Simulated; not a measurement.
# CHNSi+ (doublet): one geometry, many settings

Aim: run CHNSi+ (doublet) at one geometry under a spread of methods and options, and see what each costs and gives.

The runs use an electronic-structure code, Gaussian basis; the settings change from run to run.

29 further runs of the same task are left out: 12 that didn't finish, 17 set aside as unsound or not needed.

### Step 1. The geometry

The geometry is a PBE0/def2-TZVP stationary point (not a proven minimum) of the parent state, kept for this charge and spin.

4 atoms, charge 1, spin multiplicity 2.

Atoms are counted from 1 here; the program's logs count them from 0.

Bond lengths: C1–N2 1.210 Å, C1–H4 1.080 Å, N2–Si3 1.677 Å. Angles: N2–C1–H4 141.6°, C1–N2–Si3 175.8°.

Coordinates:

```
C     0.0000   -0.2037    0.7974
N     0.0000   -0.1038   -0.4089
Si    0.0000   -0.0870   -2.0856
H     0.0000    0.3945    1.6971
```

### Step 2. HF/cc-pVDZ

The input, in.yaml:

```yaml
crystal:
  periodic: [false, false, false]
  atoms:
    - {symbol: C, position_ang: [0.000003, -0.203741, 0.797438]}
    - {symbol: N, position_ang: [-0.000006, -0.103756, -0.408858]}
    - {symbol: Si, position_ang: [0.000001, -0.087034, -2.085648]}
    - {symbol: H, position_ang: [0.000003, 0.394532, 1.697068]}
basis:
  gaussian: {orbitals: cc-pVDZ}
total_charge: 1
magnetization: {spin_polarized: true, initial_magnetization: 1}
hamiltonian: {xc: hf, pseudopotentials: {relativity: scalar}}
accuracy: high
output: {orbitals: {seedname: orbitals}}
```

Command:

```sh
> dft run in.yaml --threads 1 --pin off --events-out ev --progress --plain --max-ram 2393MiB
```

What it wrote:

```text
Functional definition: HF
  name "HF"
  cite "Fock, Z. Phys. 61, 126 (1930) doi:10.1007/BF01340294"
  parent pbe
  exchange = exact_x
  correlation = 0
1047 factors; integrals over basis functions are off by at most 3.6e-9 eV
mean field evaluation 1: about -10391.0843 eV, gradient 3.4e1 eV
mean field evaluation 2: about -10391.0896 eV, gradient 3.4e1 eV
mean field evaluation 4: about -10396.9089 eV, gradient 2.9e0 eV
mean field evaluation 8: about -10397.1082 eV, gradient 4.0e-1 eV
mean field evaluation 16: about -10397.1238 eV, gradient 3.6e-7 eV
mean field evaluation 32: about -10396.4859 eV, gradient 1.4e0 eV
mean field evaluation 64: about -10396.4597 eV, gradient 8.0e-1 eV
mean field evaluation 96: about -10388.8419 eV, gradient 1.1e1 eV
mean field -10397.12379608 eV, -382.0872520824 hartree, gradient 2.4e-8 eV, S^2 0.883067; 2 other end points of the search recorded, 0 dependent functions left out
reference -10397.12379608 eV, -382.0872520824 hartree; 14, 13 occupied and 37, 38 virtual orbitals, 1047 factors
Total energy: -10397.12379608 eV, -382.0872520824 hartree
Relativity: scalar
```

Wall time 4.8 s (1 thread of Intel Xeon at 2.50GHz, shared host).

From the report: ⟨S²⟩ of the determinant 0.883 (pure doublet: 0.75).

### Step 3. CCSD(T)/def2-SVP

The input, in.yaml:

```yaml
crystal:
  periodic: [false, false, false]
  atoms:
    - {symbol: C, position_ang: [0.000003, -0.203741, 0.797438]}
    - {symbol: N, position_ang: [-0.000006, -0.103756, -0.408858]}
    - {symbol: Si, position_ang: [0.000001, -0.087034, -2.085648]}
    - {symbol: H, position_ang: [0.000003, 0.394532, 1.697068]}
basis:
  gaussian: {orbitals: def2-SVP}
total_charge: 1
magnetization: {spin_polarized: false, initial_magnetization: 1}
hamiltonian: {xc: {name: PBE}}
correlation: {method: ccsd_t, electrons: outside_noble_gas}
scf: {lower_state_search: full}
```

The command is unchanged.

What it wrote (excerpt; [...] marks lines left out):

```text
Functional definition: PBE
  name "PBE"
  cite "Perdew, Burke & Ernzerhof, Phys. Rev. Lett. 77, 3865 (1996) doi:10.1103/PhysRevLett.77.3865"
  parent pbe
[...]
505 factors; integrals over basis functions are off by at most 1.2e-3 eV
[...]
mean field -10398.88686269 eV, -382.1520435851 hartree, gradient 5.9e-6 eV, S^2 0.750000; 8 other end points of the search recorded, 0 dependent functions left out
[...]
7 core orbitals not correlated: weight in the atoms' cores, before any rotation towards them, 1.000 or more for the frozen orbitals, at most 0.000 for the correlated occupied ones
reference -10375.53447894 eV, -381.2938593112 hartree; 7, 6 occupied and 37, 38 virtual orbitals, 505 factors
second order -9.74402827 eV of doubles, -0.53831811 eV of singles
cycle   1  -9.77668824 eV  change    5.0e-1 eV  update   1.1e-1
[...]
cycle  13  -10.33838519 eV  change   -1.2e-5 eV  update   3.5e-6
perturbative correction -0.49588933 eV, -0.0182235967 hartree
Total energy: -10386.36875346 eV, -381.6920115562 hartree
```

Wall time 13 s (1 thread of Intel Xeon at 2.50GHz, shared host).

From the report: correlation -10.8343 eV; T1 0.024; largest double amplitude 0.09. The orbitals are Kohn-Sham ones, so correlation energy and T1 don't compare with those on Hartree-Fock orbitals.

### Step 4. CCSD on ROHF/cc-pVDZ

in.yaml: that of step 3 with these lines changed.

```diff
@@ -8,7 +8,6 @@
 basis:
-  gaussian: {orbitals: def2-SVP}
+  gaussian: {orbitals: cc-pVDZ}
 total_charge: 1
 magnetization: {spin_polarized: false, initial_magnetization: 1}
-hamiltonian: {xc: {name: PBE}}
-correlation: {method: ccsd_t, electrons: outside_noble_gas}
-scf: {lower_state_search: full}
+correlation: {method: ccsd, electrons: outside_noble_gas}
+accuracy: high
```

Same command.

What it wrote (excerpt; [...] marks lines left out):

```text
Functional definition: HF
  name "HF"
  cite "Fock, Z. Phys. 61, 126 (1930) doi:10.1007/BF01340294"
  parent pbe
[...]
1048 factors; integrals over basis functions are off by at most 3.7e-9 eV
[...]
mean field -10380.91323287 eV, -381.4915248723 hartree, gradient 5.8e-8 eV, S^2 0.750000; 6 other end points of the search recorded, 0 dependent functions left out
[...]
determinant -10380.91323287 eV, -381.4915248723 hartree, with singles and doubles -10390.67659003 eV, -381.8503216300 hartree
determinant -10380.09949761 eV, -381.4616206531 hartree, with singles and doubles -10390.18965165 eV, -381.8324269746 hartree
determinant -10380.91323287 eV, -381.4915248723 hartree, with singles and doubles -10390.68099026 eV, -381.8504833357 hartree
determinant -10380.09949761 eV, -381.4616206531 hartree, with singles and doubles -10390.19003319 eV, -381.8324409959 hartree
7 core orbitals not correlated: weight in the atoms' cores, before any rotation towards them, 1.000 or more for the frozen orbitals, at most 0.000 for the correlated occupied ones
reference -10380.91323287 eV, -381.4915248723 hartree; 7, 6 occupied and 37, 38 virtual orbitals, 1048 factors
second order -8.83078640 eV of doubles, -0.09890653 eV of singles
cycle   1  -9.76776007 eV  change   -2.7e-6 eV  update   2.7e-6
[...]
cycle  14  -9.76776129 eV  change    1.4e-9 eV  update   1.3e-9
Total energy: -10390.68099416 eV, -381.8504834789 hartree
```

Run time: 16 s. Hardware: 1 thread of Intel Xeon at 2.50GHz, shared host.

From the report: correlation -9.7678 eV; T1 0.056; largest double amplitude 0.09.

### Step 5. BCCD on ROHF/cc-pVDZ

in.yaml: that of step 4 with these lines changed.

```diff
@@ -8,6 +8,6 @@
 basis:
-  gaussian: {orbitals: cc-pVDZ}
+  gaussian: {orbitals: cc-pVDZ, point_charges: [{charge: -0.50, position_ang: [3.696, 0.708, -0.527]}]}
 total_charge: 1
 magnetization: {spin_polarized: false, initial_magnetization: 1}
-correlation: {method: ccsd, electrons: outside_noble_gas}
-accuracy: high
+correlation: {method: bccd, electrons: outside_noble_gas, diis_vectors: 1}
+output: {forces: true}
```

The command is unchanged.

What it wrote (excerpt; [...] marks lines left out):

```text
Functional definition: HF
  name "HF"
  cite "Fock, Z. Phys. 61, 126 (1930) doi:10.1007/BF01340294"
  parent pbe
[...]
498 factors; integrals over basis functions are off by at most 1.2e-3 eV
[...]
mean field -10382.68994119 eV, -381.5568176986 hartree, gradient 2.0e-6 eV, S^2 0.750000; 6 other end points of the search recorded, 0 dependent functions left out
[...]
determinant -10382.68994119 eV, -381.5568176986 hartree, with singles and doubles -10392.47056091 eV, -381.9162488440 hartree
determinant -10381.80405347 eV, -381.5242619256 hartree, with singles and doubles -10391.90741666 eV, -381.8955536743 hartree
7 core orbitals not correlated: weight in the atoms' cores, before any rotation towards them, 1.000 or more for the frozen orbitals, at most 0.000 for the correlated occupied ones
reference -10382.68994119 eV, -381.5568176986 hartree; 7, 6 occupied and 37, 38 virtual orbitals, 498 factors
second order -8.85232610 eV of doubles, -0.10002878 eV of singles
cycle   1  -9.75763889 eV  change    2.3e-2 eV  update   3.2e-2
[...]
cycle  18  -9.77551675 eV  change    4.4e-8 eV  update   5.1e-7
[...]
Total energy: -10392.46545794 eV, -381.9160613132 hartree
Atom 0 at     0.000003    -0.203741     0.797438 Å, force     0.157147    -0.085183    -0.938695 eV/Å
Atom 1 at    -0.000006    -0.103756    -0.408858 Å, force    -0.078204    -0.121989     2.049956 eV/Å
Atom 2 at     0.000001    -0.087034    -2.085648 Å, force     0.299413     0.048042    -1.714503 eV/Å
Atom 3 at     0.000003     0.394532     1.697068 Å, force     0.032458     0.247878     0.656160 eV/Å
Dipole moment:     0.091584     0.137534     0.218238 e Å
```

Wall time 34 s (1 thread of Intel Xeon at 2.50GHz, shared host); peak memory 0.27 GiB.

From the report: correlation -9.7755 eV; largest double amplitude 0.09.

### Step 6. All runs side by side

Where basis and cores are those of an earlier UCCSDT(Q)/cc-pVDZ run (-10391.2072 eV), and the state is the same kind, the miss against it is given.

| level | correlated | functions | energy (eV) | from UCCSDT(Q) (meV) | time |
| --- | --- | --- | --- | --- | --- |
| HF/cc-pVDZ (relativity set) |  | 51 | -10397.1238 |  | 4.8 s |
| CCSD(T)/def2-SVP (on PBE orbitals) | outside noble gas | 51 | -10386.3688 |  | 13 s |
| CCSD on ROHF/cc-pVDZ | outside noble gas | 51 | -10390.6810 | 526.2 | 16 s |
| BCCD on ROHF/cc-pVDZ (beside a point charge) | outside noble gas | 51 | -10392.4655 |  | 34 s |

### Step 7. Outcome

| quantity | value |
| --- | --- |
| runs | 4 |
| quickest | HF/cc-pVDZ (relativity set), 4.8 s |
| slowest | BCCD on ROHF/cc-pVDZ (beside a point charge), 34 s |

What this shows: Total energies in different bases, with other cores or another treatment of relativity can't be set against each other. BCCD on ROHF/cc-pVDZ (beside a point charge) took 7 times as long as HF/cc-pVDZ (relativity set); the jobs differ in more than the method.
